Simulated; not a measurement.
**CHAl (triplet): correlated methods under varied settings at distance Al1–H3 = 1.926 Å**

What do other methods and options give for CHAl (triplet) at this geometry, and how long do they take?

The runs use an electronic-structure code, Gaussian basis; the settings change from run to run.

16 further runs of the same task are left out: 1 for a known fault of the program, 14 that didn't finish, 1 set aside as unsound or not needed.

### Step 1. What is computed

The geometry derives from a PBE0/def2-TZVP stationary point (not a proven minimum). One bond is set to the value named and the two fragments are kept rigid.

3 atoms, charge 0, spin multiplicity 3.

Atoms are counted from 1 here; the program's logs count them from 0.

Bond lengths: Al1–C2 1.916 Å, Al1–H3 1.926 Å. Angles: C2–Al1–H3 180.0°.

### Step 2. BCCD(T)/def2-SVP

The input, in.yaml:

```yaml
crystal:
  periodic: [false, false, false]
  atoms:
    - {symbol: Al, position_ang: [0.000000, 0.000000, -0.003267]}
    - {symbol: C, position_ang: [0.000000, 0.000000, -1.919467]}
    - {symbol: H, position_ang: [0.000000, 0.000000, 1.922733]}
basis:
  gaussian: {orbitals: def2-SVP}
magnetization: {spin_polarized: false, initial_magnetization: 2}
hamiltonian: {xc: {name: B3LYP}}
correlation: {method: bccd_t, electrons: all}
```

Command:

```console
dft run in.yaml --threads 1 --pin off --events-out ev --progress --plain --max-ram 2393MiB
```

Log, shortened:

```text
Functional definition: B3LYP
  name "B3LYP"
  cite "Stephens, Devlin, Chabalowski & Frisch, J. Phys. Chem. 98, 11623 (1994) doi:10.1021/j100096a001"
  cite "Becke, Phys. Rev. A 38, 3098 (1988) doi:10.1103/PhysRevA.38.3098"
  cite "Lee, Yang & Parr, Phys. Rev. B 37, 785 (1988) doi:10.1103/PhysRevB.37.785"
  cite "Vosko, Wilk & Nusair, Can. J. Phys. 58, 1200 (1980) doi:10.1139/p80-159"
[...]
355 factors; integrals over basis functions are off by at most 1.4e-3 eV
[...]
mean field -7641.06244747 eV, -280.8038656465 hartree, gradient 4.0e-6 eV, S^2 2.000000; 4 other end points of the search recorded, 0 dependent functions left out
unrestricted determinant -7620.29675001 eV, -280.0407403403 hartree, S^2 2.6341
reference -7619.55654675 eV, -280.0135383723 hartree; 11, 9 occupied and 26, 28 virtual orbitals, 355 factors
second order -4.75843836 eV of doubles, -0.36518522 eV of singles
cycle   1  -5.15878580 eV  change   -4.4e-2 eV  update   1.1e-1
[...]
cycle  16  -5.48102846 eV  change    1.1e-6 eV  update   1.6e-5
perturbative correction -0.29388486 eV, -0.0108000693 hartree
Total energy: -7625.33146007 eV, -280.2257625224 hartree
```

Wall time 4.1 s (1 thread of Arm Neoverse V1, shared host).

From the report: correlation -5.7749 eV; largest double amplitude 0.12.

### Step 3. CCSDT(Q)/B on ROHF/6-31G

Changes to in.yaml since step 2:

```diff
@@ -7,5 +7,6 @@
 basis:
-  gaussian: {orbitals: def2-SVP}
+  gaussian: {orbitals: 6-31G}
 magnetization: {spin_polarized: false, initial_magnetization: 2}
-hamiltonian: {xc: {name: B3LYP}}
-correlation: {method: bccd_t, electrons: all}
+correlation: {method: ccsdt_q_b, electrons: valence}
+scf: {lower_state_search: full}
+output: {forces: true}
```

Launched as before.

Log, shortened:

```text
Functional definition: HF
  name "HF"
  cite "Fock, Z. Phys. 61, 126 (1930) doi:10.1007/BF01340294"
  parent pbe
[...]
502 factors; integrals over basis functions are off by at most 1.5e-7 eV
[...]
mean field -7621.89772996 eV, -280.0995752683 hartree, gradient 4.4e-6 eV, S^2 2.000000; 16 other end points of the search recorded, 0 dependent functions left out
[...]
determinant -7621.89772996 eV, -280.0995752683 hartree, with singles and doubles -7625.30357717 eV, -280.2247378445 hartree
determinant -7620.92738620 eV, -280.0639157928 hartree, with singles and doubles -7624.80149456 eV, -280.2062866489 hartree
determinant -7619.38478005 eV, -280.0072260622 hartree, with singles and doubles -7622.42302145 eV, -280.1188793742 hartree
determinant -7619.10314993 eV, -279.9968763464 hartree, with singles and doubles -7622.02253571 eV, -280.1041617948 hartree
[...]
unrestricted determinant -7622.29414869 eV, -280.1141433879 hartree, S^2 2.6519
6 core orbitals not correlated: weight in the atoms' cores, before any rotation towards them, 1.000 or more for the frozen orbitals, at most 0.000 for the correlated occupied ones
reference -7621.89772996 eV, -280.0995752683 hartree; 5, 3 occupied and 13, 15 virtual orbitals, 502 factors
second order -2.59249760 eV of doubles, -0.02876857 eV of singles
cycle   1  -2.98459859 eV  change   -3.6e-1 eV  update   1.2e-1
[...]
cycle  26  -3.65575750 eV  change   -5.1e-7 eV  update   4.0e-7
perturbative correction -0.01904815 eV, -0.0007000064 hartree
[...]
Total energy: -7625.57253561 eV, -280.2346218849 hartree
Atom 0 at     0.000000     0.000000    -0.003267 Å, force    -0.000000     0.000000     3.135417 eV/Å
Atom 1 at     0.000000     0.000000    -1.919467 Å, force     0.000000    -0.000000    -1.756980 eV/Å
Atom 2 at     0.000000     0.000000     1.922733 Å, force    -0.000000    -0.000000    -1.378437 eV/Å
Dipole moment:    -0.000000    -0.000000     0.379781 e Å
```

It took 14 s on 1 thread of Arm Neoverse V1, shared host.

From the report: correlation -3.6748 eV; T1 0.052; largest double amplitude 0.16.

### Step 4. BCCD/6-31G

Changes to in.yaml since step 3:

```diff
@@ -9,4 +9,4 @@
 magnetization: {spin_polarized: false, initial_magnetization: 2}
-correlation: {method: ccsdt_q_b, electrons: valence}
-scf: {lower_state_search: full}
+hamiltonian: {xc: {name: r2SCAN}}
+correlation: {method: bccd, electrons: all}
 output: {forces: true}
```

Launched as before.

Log, shortened:

```text
Functional definition: r2SCAN
  name "r2SCAN"
  cite "Furness, Kaplan, Ning, Perdew & Sun, J. Phys. Chem. Lett. 11, 8208 (2020) doi:10.1021/acs.jpclett.0c02405"
  cite "Furness, Kaplan, Ning, Perdew & Sun, J. Phys. Chem. Lett. 11, 9248 (2020) doi:10.1021/acs.jpclett.0c03077"
  parent r2scan
[...]
297 factors; integrals over basis functions are off by at most 1.1e-4 eV
[...]
mean field -7641.07351623 eV, -280.8042724156 hartree, gradient 2.2e-7 eV, S^2 2.000000; 6 other end points of the search recorded, 0 dependent functions left out
[...]
unrestricted determinant -7622.29405967 eV, -280.1141401164 hartree, S^2 2.6519
reference -7621.48704575 eV, -280.0844829018 hartree; 11, 9 occupied and 13, 15 virtual orbitals, 297 factors
second order -3.27791103 eV of doubles, -0.32613854 eV of singles
cycle   1  -3.54059005 eV  change    5.1e-2 eV  update   1.3e-1
[...]
cycle  23  -3.89370110 eV  change    2.9e-7 eV  update   2.8e-7
WARN: the results are in doubt because among natural orbitals full CI differs from the method by -0.179 eV
[...]
Total energy: -7625.38074685 eV, -280.2275737781 hartree
Atom 0 at     0.000000     0.000000    -0.003267 Å, force     0.000000    -0.000000     3.163096 eV/Å
Atom 1 at     0.000000     0.000000    -1.919467 Å, force    -0.000000    -0.000000    -1.610510 eV/Å
Atom 2 at     0.000000     0.000000     1.922733 Å, force    -0.000000     0.000000    -1.552587 eV/Å
Dipole moment:    -0.000000    -0.000000     0.442708 e Å
In doubt: among natural orbitals full CI differs from the method by -0.179 eV
```

It took 7.5 s on 1 thread of Arm Neoverse V1, shared host.

From the report: correlation -3.8937 eV; largest double amplitude 0.13. Mind the lines of doubt at the end of the log.

### Step 5. BCCD(T) on ROHF/6-31G

The input, in.yaml:

```yaml
crystal:
  periodic: [false, false, false]
  atoms:
    - {symbol: Al, position_ang: [0.000000, 0.000000, -0.003267]}
    - {symbol: C, position_ang: [0.000000, 0.000000, -1.919467]}
    - {symbol: H, position_ang: [0.000000, 0.000000, 1.922733]}
basis:
  gaussian: {orbitals: 6-31G, fitting: {mean_field: def2-universal-jkfit}}
magnetization: {spin_polarized: false, initial_magnetization: 2}
correlation: {method: bccd_t, electrons: outside_noble_gas}
accuracy: high
```

Same command.

Log, shortened:

```text
Functional definition: HF
  name "HF"
  cite "Fock, Z. Phys. 61, 126 (1930) doi:10.1007/BF01340294"
  parent pbe
[...]
221 factors; integrals over basis functions are off by at most 1.1e-1 eV
[...]
mean field -7621.89749334 eV, -280.0995665727 hartree, gradient 2.9e-8 eV, S^2 2.000000; 10 other end points of the search recorded, 0 dependent functions left out
[...]
determinant -7621.89749334 eV, -280.0995665727 hartree, with singles and doubles -7625.30372719 eV, -280.2247433576 hartree
determinant -7620.92711575 eV, -280.0639058537 hartree, with singles and doubles -7624.80166624 eV, -280.2062929583 hartree
determinant -7619.38480820 eV, -280.0072270967 hartree, with singles and doubles -7622.42354036 eV, -280.1188984440 hartree
determinant -7619.10269279 eV, -279.9968595468 hartree, with singles and doubles -7622.02185905 eV, -280.1041369282 hartree
[...]
determinant -7620.92711575 eV, -280.0639058537 hartree, with singles and doubles -7624.80699303 eV, -280.2064887142 hartree
determinant -7621.41040035 eV, -280.0816662352 hartree, with singles and doubles -7625.30048900 eV, -280.2246243563 hartree
determinant -7621.41040035 eV, -280.0816662352 hartree, with singles and doubles -7625.30313213 eV, -280.2247214896 hartree
unrestricted determinant -7622.29394162 eV, -280.1141357781 hartree, S^2 2.6518
6 core orbitals not correlated: weight in the atoms' cores, before any rotation towards them, 1.000 or more for the frozen orbitals, at most 0.000 for the correlated occupied ones
reference -7621.89749334 eV, -280.0995665727 hartree; 5, 3 occupied and 13, 15 virtual orbitals, 221 factors
second order -2.59159336 eV of doubles, -0.02878078 eV of singles
cycle   1  -3.36211316 eV  change    4.8e-2 eV  update   3.5e-2
[...]
cycle  30  -3.36714243 eV  change   7.8e-11 eV  update  9.2e-10
perturbative correction -0.21228332 eV, -0.0078012683 hartree
Total energy: -7625.47691910 eV, -280.2311080430 hartree
```

It took 1.7 s on 1 thread of Arm Neoverse V1, shared host.

From the report: correlation -3.5794 eV; largest double amplitude 0.13.

### Step 6. BCCD(T) on ROHF/def2-mTZVP

The input, in.yaml:

```yaml
crystal:
  periodic: [false, false, false]
  atoms:
    - {symbol: Al, position_ang: [0.000000, 0.000000, -0.003267]}
    - {symbol: C, position_ang: [0.000000, 0.000000, -1.919467]}
    - {symbol: H, position_ang: [0.000000, 0.000000, 1.922733]}
basis:
  gaussian: {orbitals: def2-mTZVP}
magnetization: {spin_polarized: false, initial_magnetization: 2}
correlation: {method: bccd_t, electrons: all, diis_vectors: 4}
scf: {lower_state_search: off}
output: {forces: true}
```

Same command.

Log, shortened:

```text
Functional definition: HF
  name "HF"
  cite "Fock, Z. Phys. 61, 126 (1930) doi:10.1007/BF01340294"
  parent pbe
[...]
402 factors; integrals over basis functions are off by at most 1.2e-3 eV
[...]
mean field -7623.33166841 eV, -280.1522715344 hartree, gradient 2.6e-6 eV, S^2 2.000000; 0 other end points of the search recorded, 0 dependent functions left out
reference -7623.33166841 eV, -280.1522715344 hartree; 11, 9 occupied and 33, 35 virtual orbitals, 402 factors
second order -6.31721563 eV of doubles, -0.06144586 eV of singles
cycle   1  -6.85806652 eV  change   -4.8e-1 eV  update   9.6e-2
[...]
cycle  28  -7.19038237 eV  change    1.0e-7 eV  update   3.2e-7
perturbative correction -0.33588973 eV, -0.0123437200 hartree
[...]
Total energy: -7630.85794052 eV, -280.4288569329 hartree
Atom 0 at     0.000000     0.000000    -0.003267 Å, force    -0.000000     0.000000     2.218175 eV/Å
Atom 1 at     0.000000     0.000000    -1.919467 Å, force     0.000000     0.000000    -0.511352 eV/Å
Atom 2 at     0.000000     0.000000     1.922733 Å, force     0.000000     0.000000    -1.706823 eV/Å
Dipole moment:     0.000000    -0.000000     0.536197 e Å
Checks for a lower state left out: starts, cluster_reference, orbital_swaps, neighbouring_geometries, increment
```

It took 15 s on 1 thread of Arm Neoverse V1, shared host; peak memory 0.25 GiB.

From the report: correlation -7.5263 eV; largest double amplitude 0.12.

(Continued in part 2 of 2.)
